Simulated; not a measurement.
# CH2Si (triplet): wave-function methods side by side at distance Si1–H3 = 2.032 Å, cc-pVDZ

Aim: climb from Hartree-Fock through coupled cluster and multireference methods for CH2Si (triplet) at one geometry and basis, and see what each rung misses.

Program: an electronic-structure code, Gaussian basis. Level of theory: cc-pVDZ, core rule «outside noble gas», up to 6 orbitals frozen. These are calculated values, not measurements.

The runs, in order: UHF; CCSD(T) on ROHF; CCSD(T) on UHF; BCCD(T) on ROHF; CISD; CCSDT(Q) on ROHF; CCSDT(Q) on UHF; CASSCF and MRCISD+Q, 4 electrons in 4 orbitals; CASSCF and NEVPT2, 4 electrons in 4 orbitals; CASSCF and MRCISD+Q, 10 electrons in 10 orbitals; CASSCF and NEVPT4(SD), 10 electrons in 10 orbitals; CASSCF and NEVPT2, 10 electrons in 10 orbitals.

14 further runs of the same task are left out: 3 for a mislabelled method, 10 that didn't finish, 1 set aside as unsound or not needed.

## 1. The system

The geometry derives from a PBE0/def2-TZVP stationary point (not a proven minimum). One bond is set to the value named and the two fragments are kept rigid.

4 atoms, charge 0, spin multiplicity 3.

Atoms are counted from 1 here; the program's logs count them from 0.

Bond lengths: Si1–C2 1.820 Å, Si1–H4 1.492 Å. Angles: C2–Si1–H4 125.7°.

In the tables R marks a restricted open-shell determinant and U an unrestricted one; 'valence' is the active space of 10 electrons in 10 orbitals; 'pair' is the active space of 4 electrons in 4 orbitals; energies count from the table's Hartree-Fock row.

## 2. UHF

File in.yaml:

```yaml
crystal:
  periodic: [false, false, false]
  atoms:
    - {symbol: Si, position_ang: [0.000000, -0.010495, 0.469976]}
    - {symbol: C, position_ang: [0.000000, -0.010495, -1.350280]}
    - {symbol: H, position_ang: [0.000000, 1.640488, 1.654577]}
    - {symbol: H, position_ang: [0.000000, -1.222984, 1.339952]}
basis:
  gaussian: {orbitals: cc-pVDZ}
magnetization: {spin_polarized: true, initial_magnetization: 2}
hamiltonian: {xc: hf}
output: {orbitals: {seedname: orbitals}}
```

On the command line:

```console
$ dft run in.yaml --threads 1 --pin off --events-out ev --progress --plain --max-ram 2393MiB
```

Standard output:

```text
Functional definition: HF
  name "HF"
  cite "Fock, Z. Phys. 61, 126 (1930) doi:10.1007/BF01340294"
  parent pbe
  exchange = exact_x
  correlation = 0
403 factors; integrals over basis functions are off by at most 1.3e-3 eV
mean field evaluation 1: about -8916.3352 eV, gradient 1.0e1 eV
mean field evaluation 2: about -8916.3371 eV, gradient 1.0e1 eV
mean field evaluation 4: about -8917.4280 eV, gradient 1.9e0 eV
mean field evaluation 8: about -8917.4963 eV, gradient 2.7e-1 eV
mean field evaluation 16: about -8917.5033 eV, gradient 6.6e-6 eV
mean field evaluation 32: about -8917.5003 eV, gradient 6.0e-2 eV
mean field evaluation 64: about -8917.3061 eV, gradient 1.4e0 eV
mean field evaluation 96: about -8913.1567 eV, gradient 3.1e0 eV
mean field evaluation 128: about -8917.4675 eV, gradient 3.8e-1 eV
mean field evaluation 160: about -8915.0494 eV, gradient 2.9e-2 eV
mean field -8918.02819860 eV, -327.7314914418 hartree, gradient 2.7e-6 eV, S^2 2.891068; 5 other end points of the search recorded, 0 dependent functions left out
reference -8918.02819860 eV, -327.7314914418 hartree; 12, 10 occupied and 30, 32 virtual orbitals, 403 factors
Total energy: -8918.02819860 eV, -327.7314914418 hartree
```

It took 2 s on 1 thread of Arm Neoverse N1, shared host.

From the report: ⟨S²⟩ of the determinant 2.891 (pure triplet: 2.00). The determinant is far from a pure spin state, so its energy mixes those of several spin states (harmless only where they are near-degenerate, as at dissociation).

## 3. CCSD(T) on ROHF

Edit in.yaml of step 2 so:

```diff
@@ -9,4 +9,3 @@
   gaussian: {orbitals: cc-pVDZ}
-magnetization: {spin_polarized: true, initial_magnetization: 2}
-hamiltonian: {xc: hf}
-output: {orbitals: {seedname: orbitals}}
+magnetization: {spin_polarized: false, initial_magnetization: 2}
+correlation: {method: ccsd_t, electrons: outside_noble_gas}
```

Launched as before.

Standard output (excerpt; [...] marks lines left out):

```text
Functional definition: HF
  name "HF"
  cite "Fock, Z. Phys. 61, 126 (1930) doi:10.1007/BF01340294"
  parent pbe
[...]
403 factors; integrals over basis functions are off by at most 1.3e-3 eV
[...]
mean field -8917.39358238 eV, -327.7081697259 hartree, gradient 1.8e-6 eV, S^2 2.000000; 9 other end points of the search recorded, 0 dependent functions left out
[...]
determinant -8917.39358238 eV, -327.7081697259 hartree, with singles and doubles -8923.44853684 eV, -327.9306851984 hartree
determinant -8916.88827413 eV, -327.6895999904 hartree, with singles and doubles -8923.36341434 eV, -327.9275570042 hartree
determinant -8915.42395339 eV, -327.6357871957 hartree, with singles and doubles -8921.59253540 eV, -327.8624784034 hartree
determinant -8915.31158920 eV, -327.6316578877 hartree, with singles and doubles -8921.25088585 eV, -327.8499230138 hartree
determinant -8917.39358238 eV, -327.7081697259 hartree, with singles and doubles -8923.44985618 eV, -327.9307336829 hartree
determinant -8916.88827413 eV, -327.6895999904 hartree, with singles and doubles -8923.36585646 eV, -327.9276467502 hartree
[...]
unrestricted determinant -8918.02819860 eV, -327.7314914418 hartree, S^2 2.8911
6 core orbitals not correlated: weight in the atoms' cores, before any rotation towards them, 1.000 or more for the frozen orbitals, at most 0.000 for the correlated occupied ones
reference -8917.39358238 eV, -327.7081697259 hartree; 6, 4 occupied and 30, 32 virtual orbitals, 403 factors
second order -4.88123073 eV of doubles, -0.06198896 eV of singles
cycle   1  -6.05627438 eV  change   -5.8e-7 eV  update   4.0e-6
perturbative correction -0.24604501 eV, -0.0090419874 hartree
Total energy: -8923.69590177 eV, -327.9397756916 hartree
```

It took 10 s on 1 thread of Arm Neoverse N1, shared host.

From the report: correlation -6.3023 eV; T1 0.026; largest double amplitude 0.08.

## 4. CCSD(T) on UHF

Edit in.yaml of step 3 so:

```diff
@@ -9,3 +9,3 @@
   gaussian: {orbitals: cc-pVDZ}
-magnetization: {spin_polarized: false, initial_magnetization: 2}
+magnetization: {spin_polarized: true, initial_magnetization: 2}
 correlation: {method: ccsd_t, electrons: outside_noble_gas}
```

Launched as before.

Standard output (excerpt; [...] marks lines left out):

```text
Functional definition: HF
  name "HF"
  cite "Fock, Z. Phys. 61, 126 (1930) doi:10.1007/BF01340294"
  parent pbe
[...]
403 factors; integrals over basis functions are off by at most 1.3e-3 eV
[...]
mean field -8918.02819860 eV, -327.7314914418 hartree, gradient 2.3e-6 eV, S^2 2.891068; 11 other end points of the search recorded, 0 dependent functions left out
determinant -8918.02819860 eV, -327.7314914418 hartree, with singles and doubles -8923.35192190 eV, -327.9271346647 hartree
determinant -8917.50329643 eV, -327.7122016430 hartree, with singles and doubles -8923.44910411 eV, -327.9307060451 hartree
determinant -8916.21361763 eV, -327.6648068213 hartree, with singles and doubles -8921.30256755 eV, -327.8518222816 hartree
determinant -8915.56545770 eV, -327.6409873830 hartree, with singles and doubles -8921.59243930 eV, -327.8624748717 hartree
determinant -8914.16905264 eV, -327.5896704437 hartree, with singles and doubles -8919.57458776 eV, -327.7883201954 hartree
determinant -8918.02819860 eV, -327.7314914418 hartree, with singles and doubles -8923.38766183 eV, -327.9284480828 hartree
determinant -8917.50329643 eV, -327.7122016430 hartree, with singles and doubles -8923.45177021 eV, -327.9308040224 hartree
6 core orbitals not correlated: weight in the atoms' cores, before any rotation towards them, 1.000 or more for the frozen orbitals, at most 0.000 for the correlated occupied ones
reference -8917.50329643 eV, -327.7122016430 hartree; 6, 4 occupied and 30, 32 virtual orbitals, 403 factors
second order -4.79687860 eV of doubles, -0.00000000 eV of singles
cycle   1  -5.94847090 eV  change    2.9e-6 eV  update   2.4e-6
perturbative correction -0.24292367 eV, -0.0089272801 hartree
Total energy: -8923.69469100 eV, -327.9397311968 hartree
```

Wall time 11 s (1 thread of Arm Neoverse N1, shared host).

From the report: ⟨S²⟩ of the determinant 2.035 (pure triplet: 2.00); correlation -6.1914 eV; T1 0.029; largest double amplitude 0.07.

## 5. BCCD(T) on ROHF

Edit in.yaml of step 4 so:

```diff
@@ -9,3 +9,3 @@
   gaussian: {orbitals: cc-pVDZ}
-magnetization: {spin_polarized: true, initial_magnetization: 2}
-correlation: {method: ccsd_t, electrons: outside_noble_gas}
+magnetization: {spin_polarized: false, initial_magnetization: 2}
+correlation: {method: bccd_t, electrons: outside_noble_gas}
```

The command is unchanged.

Standard output (excerpt; [...] marks lines left out):

```text
Functional definition: HF
  name "HF"
  cite "Fock, Z. Phys. 61, 126 (1930) doi:10.1007/BF01340294"
  parent pbe
[...]
403 factors; integrals over basis functions are off by at most 1.3e-3 eV
[...]
mean field -8917.39358238 eV, -327.7081697259 hartree, gradient 1.8e-6 eV, S^2 2.000000; 9 other end points of the search recorded, 0 dependent functions left out
[...]
determinant -8917.39358238 eV, -327.7081697259 hartree, with singles and doubles -8923.44853684 eV, -327.9306851984 hartree
determinant -8916.88827413 eV, -327.6895999904 hartree, with singles and doubles -8923.36341434 eV, -327.9275570042 hartree
determinant -8915.42395339 eV, -327.6357871957 hartree, with singles and doubles -8921.59253540 eV, -327.8624784034 hartree
determinant -8915.31158920 eV, -327.6316578877 hartree, with singles and doubles -8921.25088585 eV, -327.8499230138 hartree
determinant -8917.39358238 eV, -327.7081697259 hartree, with singles and doubles -8923.44985618 eV, -327.9307336829 hartree
determinant -8916.88827413 eV, -327.6895999904 hartree, with singles and doubles -8923.36585646 eV, -327.9276467502 hartree
[...]
unrestricted determinant -8918.02819860 eV, -327.7314914418 hartree, S^2 2.8911
6 core orbitals not correlated: weight in the atoms' cores, before any rotation towards them, 1.000 or more for the frozen orbitals, at most 0.000 for the correlated occupied ones
reference -8917.39358238 eV, -327.7081697259 hartree; 6, 4 occupied and 30, 32 virtual orbitals, 403 factors
second order -4.88123073 eV of doubles, -0.06198896 eV of singles
cycle   1  -6.04141063 eV  change    1.5e-2 eV  update   9.6e-3
[...]
cycle  12  -6.03922065 eV  change   -1.4e-6 eV  update   1.1e-5
perturbative correction -0.26254950 eV, -0.0096485161 hartree
Total energy: -8923.69535253 eV, -327.9397555075 hartree
```

Run time: 10 s. Hardware: 1 thread of Arm Neoverse N1, shared host.

From the report: correlation -6.3018 eV; largest double amplitude 0.08.

## 6. CISD

Edit in.yaml of step 5 so:

```diff
@@ -10,2 +10,2 @@
 magnetization: {spin_polarized: false, initial_magnetization: 2}
-correlation: {method: bccd_t, electrons: outside_noble_gas}
+correlation: {active_space: {ras: {orbitals: [4, 2, 30], electrons: 10, max_holes: 2, max_particles: 2}, fixed_orbitals: true}}
```

Launched as before.

Standard output:

```text
Functional definition: HF
  name "HF"
  cite "Fock, Z. Phys. 61, 126 (1930) doi:10.1007/BF01340294"
  parent pbe
  exchange = exact_x
  correlation = 0
403 factors; integrals over basis functions are off by at most 1.3e-3 eV
mean field evaluation 1: about -8916.3379 eV, gradient 1.2e1 eV
mean field evaluation 2: about -8916.3398 eV, gradient 1.2e1 eV
mean field evaluation 4: about -8917.3403 eV, gradient 3.0e0 eV
mean field evaluation 8: about -8917.3936 eV, gradient 1.8e-2 eV
mean field evaluation 16: about -8914.8594 eV, gradient 7.1e0 eV
mean field evaluation 32: about -8916.8883 eV, gradient 1.6e-6 eV
mean field evaluation 64: about -8913.0063 eV, gradient 4.5e0 eV
mean field -8917.39358238 eV, -327.7081697259 hartree, gradient 1.8e-6 eV, S^2 2.000000; 7 other end points of the search recorded, 0 dependent functions left out
reference -8917.39358238 eV, -327.7081697259 hartree; 12, 10 occupied and 30, 32 virtual orbitals, 403 factors
state -8922.96507066 eV, -327.9129181439 hartree
Total energy: -8922.96507066 eV, -327.9129181439 hartree
```

Wall time 3.6 s (1 thread of Arm Neoverse N1, shared host).

From the report: 66,472 determinants.

## 7. CCSDT(Q) on ROHF

Edit in.yaml of step 6 so:

```diff
@@ -10,2 +10,2 @@
 magnetization: {spin_polarized: false, initial_magnetization: 2}
-correlation: {active_space: {ras: {orbitals: [4, 2, 30], electrons: 10, max_holes: 2, max_particles: 2}, fixed_orbitals: true}}
+correlation: {method: ccsdt_q, electrons: outside_noble_gas}
```

The command is unchanged.

Standard output (excerpt; [...] marks lines left out):

```text
Functional definition: HF
  name "HF"
  cite "Fock, Z. Phys. 61, 126 (1930) doi:10.1007/BF01340294"
  parent pbe
[...]
784 factors; integrals over basis functions are off by at most 2.1e-7 eV
[...]
mean field -8917.39362346 eV, -327.7081712355 hartree, gradient 1.9e-6 eV, S^2 2.000000; 9 other end points of the search recorded, 0 dependent functions left out
[...]
determinant -8917.39362346 eV, -327.7081712355 hartree, with singles and doubles -8923.44858615 eV, -327.9306870104 hartree
determinant -8916.88830734 eV, -327.6896012109 hartree, with singles and doubles -8923.36344791 eV, -327.9275582379 hartree
determinant -8915.42399416 eV, -327.6357886940 hartree, with singles and doubles -8921.59258311 eV, -327.8624801568 hartree
determinant -8915.31163142 eV, -327.6316594393 hartree, with singles and doubles -8921.25093007 eV, -327.8499246390 hartree
determinant -8917.39362346 eV, -327.7081712355 hartree, with singles and doubles -8923.44990511 eV, -327.9307354810 hartree
determinant -8916.88830734 eV, -327.6896012109 hartree, with singles and doubles -8923.36588845 eV, -327.9276479260 hartree
[...]
unrestricted determinant -8918.02823453 eV, -327.7314927623 hartree, S^2 2.8911
6 core orbitals not correlated: weight in the atoms' cores, before any rotation towards them, 1.000 or more for the frozen orbitals, at most 0.000 for the correlated occupied ones
reference -8917.39362346 eV, -327.7081712355 hartree; 6, 4 occupied and 30, 32 virtual orbitals, 784 factors
second order -4.88128015 eV of doubles, -0.06198881 eV of singles
cycle   1  -5.66959453 eV  change   -7.3e-1 eV  update   9.6e-2
[...]
cycle  22  -6.36303536 eV  change    2.4e-8 eV  update   1.1e-6
perturbative correction -0.02010641 eV, -0.0007388970 hartree
Total energy: -8923.77676523 eV, -327.9427473691 hartree
```

It took 41 s on 1 thread of Arm Neoverse N1, shared host; peak memory 0.34 GiB.

From the report: correlation -6.3831 eV; T1 0.029; largest double amplitude 0.09.

## 8. CCSDT(Q) on UHF

Edit in.yaml of step 7 so:

```diff
@@ -9,3 +9,3 @@
   gaussian: {orbitals: cc-pVDZ}
-magnetization: {spin_polarized: false, initial_magnetization: 2}
+magnetization: {spin_polarized: true, initial_magnetization: 2}
 correlation: {method: ccsdt_q, electrons: outside_noble_gas}
```

Launched as before.

Standard output (excerpt; [...] marks lines left out):

```text
Functional definition: HF
  name "HF"
  cite "Fock, Z. Phys. 61, 126 (1930) doi:10.1007/BF01340294"
  parent pbe
[...]
784 factors; integrals over basis functions are off by at most 2.1e-7 eV
[...]
mean field -8918.02823453 eV, -327.7314927623 hartree, gradient 2.3e-6 eV, S^2 2.891070; 11 other end points of the search recorded, 0 dependent functions left out
determinant -8918.02823453 eV, -327.7314927623 hartree, with singles and doubles -8923.35195281 eV, -327.9271358005 hartree
determinant -8917.50333837 eV, -327.7122031844 hartree, with singles and doubles -8923.44915214 eV, -327.9307078101 hartree
determinant -8916.21366365 eV, -327.6648085123 hartree, with singles and doubles -8921.30260957 eV, -327.8518238257 hartree
determinant -8915.56549884 eV, -327.6409888951 hartree, with singles and doubles -8921.59251944 eV, -327.8624778168 hartree
determinant -8914.16910167 eV, -327.5896722454 hartree, with singles and doubles -8919.57464458 eV, -327.7883222833 hartree
determinant -8918.02823453 eV, -327.7314927623 hartree, with singles and doubles -8923.38769350 eV, -327.9284492468 hartree
determinant -8917.50333837 eV, -327.7122031844 hartree, with singles and doubles -8923.45181884 eV, -327.9308058095 hartree
6 core orbitals not correlated: weight in the atoms' cores, before any rotation towards them, 1.000 or more for the frozen orbitals, at most 0.000 for the correlated occupied ones
reference -8917.50333837 eV, -327.7122031844 hartree; 6, 4 occupied and 30, 32 virtual orbitals, 784 factors
second order -4.79692303 eV of doubles, -0.00000000 eV of singles
cycle   1  -5.52730842 eV  change   -7.3e-1 eV  update   9.7e-2
[...]
cycle  25  -6.25358974 eV  change   -3.9e-7 eV  update   1.0e-6
perturbative correction -0.02193231 eV, -0.0008059976 hartree
Total energy: -8923.77886043 eV, -327.9428243662 hartree
```

Run time: 43 s. Hardware: 1 thread of Arm Neoverse N1, shared host; peak memory 0.28 GiB.

From the report: ⟨S²⟩ of the determinant 2.035 (pure triplet: 2.00); correlation -6.2755 eV; T1 0.033; largest double amplitude 0.09.

## 9. CASSCF and MRCISD+Q, 4 electrons in 4 orbitals

Edit in.yaml of step 8 so:

```diff
@@ -9,3 +9,3 @@
   gaussian: {orbitals: cc-pVDZ}
-magnetization: {spin_polarized: true, initial_magnetization: 2}
-correlation: {method: ccsdt_q, electrons: outside_noble_gas}
+magnetization: {spin_polarized: false, initial_magnetization: 2}
+correlation: {method: fic_mrcisd_q, electrons: outside_noble_gas, active_space: {window: {electrons: 4, orbitals: 4}}}
```

Launched as before.

Standard output (excerpt; [...] marks lines left out):

```text
Functional definition: HF
  name "HF"
  cite "Fock, Z. Phys. 61, 126 (1930) doi:10.1007/BF01340294"
  parent pbe
[...]
403 factors; integrals over basis functions are off by at most 1.3e-3 eV
[...]
mean field -8917.39358238 eV, -327.7081697259 hartree, gradient 1.8e-6 eV, S^2 2.000000; 7 other end points of the search recorded, 0 dependent functions left out
reference -8917.39358238 eV, -327.7081697259 hartree; 12, 10 occupied and 30, 32 virtual orbitals, 403 factors
state -8918.12459371 eV, -327.7350338969 hartree
contracted CI cycle   1: correlation 0.00000000 eV, 0.0000000000 hartree, residual 1.69e1 eV
contracted CI cycle   2: correlation -4.81053827 eV, -0.1767840209 hartree, residual 2.69e0 eV
contracted CI cycle   3: correlation -4.97446108 eV, -0.1828080729 hartree, residual 8.92e-1 eV
[...]
contracted CI cycle   4: correlation -4.96534230 eV, -0.1824729639 hartree, residual 4.02e-1 eV
contracted CI cycle   5: correlation -4.96925887 eV, -0.1826168954 hartree, residual 1.67e-1 eV
contracted CI cycle   6: correlation -4.96998119 eV, -0.1826434400 hartree, residual 6.92e-2 eV
contracted CI cycle   7: correlation -4.97010610 eV, -0.1826480304 hartree, residual 2.90e-2 eV
contracted CI cycle   8: correlation -4.97012634 eV, -0.1826487743 hartree, residual 1.16e-2 eV
contracted CI cycle   9: correlation -4.97012967 eV, -0.1826488964 hartree, residual 4.51e-3 eV
contracted CI cycle  10: correlation -4.97013015 eV, -0.1826489140 hartree, residual 1.89e-3 eV
contracted CI cycle  11: correlation -4.97013023 eV, -0.1826489171 hartree, residual 7.14e-4 eV
state -8918.06936534 eV, -327.7330042917 hartree; corrected -8923.65478956 eV, -327.9382648460 hartree
state -8918.12459371 eV, -327.7350338969 hartree; corrected -8923.67787233 eV, -327.9391131219 hartree
Total energy: -8923.67787233 eV, -327.9391131219 hartree
```

It took 3.6 s on 1 thread of Arm Neoverse N1, shared host.

From the report: 18 determinants; active occupations 1.92, 1.00, 1.00, 0.08.

## 10. CASSCF and NEVPT2, 4 electrons in 4 orbitals

Edit in.yaml of step 9 so:

```diff
@@ -10,2 +10,2 @@
 magnetization: {spin_polarized: false, initial_magnetization: 2}
-correlation: {method: fic_mrcisd_q, electrons: outside_noble_gas, active_space: {window: {electrons: 4, orbitals: 4}}}
+correlation: {method: sc_nevpt2, electrons: outside_noble_gas, active_space: {window: {electrons: 4, orbitals: 4}}}
```

Same command.

Standard output (excerpt; [...] marks lines left out):

```text
Functional definition: HF
  name "HF"
  cite "Fock, Z. Phys. 61, 126 (1930) doi:10.1007/BF01340294"
  parent pbe
[...]
403 factors; integrals over basis functions are off by at most 1.3e-3 eV
[...]
mean field -8917.39358238 eV, -327.7081697259 hartree, gradient 1.8e-6 eV, S^2 2.000000; 7 other end points of the search recorded, 0 dependent functions left out
reference -8917.39358238 eV, -327.7081697259 hartree; 12, 10 occupied and 30, 32 virtual orbitals, 403 factors
state -8918.12459371 eV, -327.7350338969 hartree
state -8918.12459371 eV, -327.7350338969 hartree; corrected -8922.45668185 eV, -327.8942351996 hartree
state -8918.06936534 eV, -327.7330042917 hartree
state -8918.06936534 eV, -327.7330042917 hartree; corrected -8922.36317072 eV, -327.8907987289 hartree
state -8918.12459371 eV, -327.7350338969 hartree; corrected -8922.45668185 eV, -327.8942351996 hartree
Total energy: -8922.45668185 eV, -327.8942351996 hartree
```

Run time: 2.4 s. Hardware: 1 thread of Arm Neoverse N1, shared host.

From the report: 18 determinants; active occupations 1.92, 1.00, 1.00, 0.08.

(Continued in part 2 of 2.)
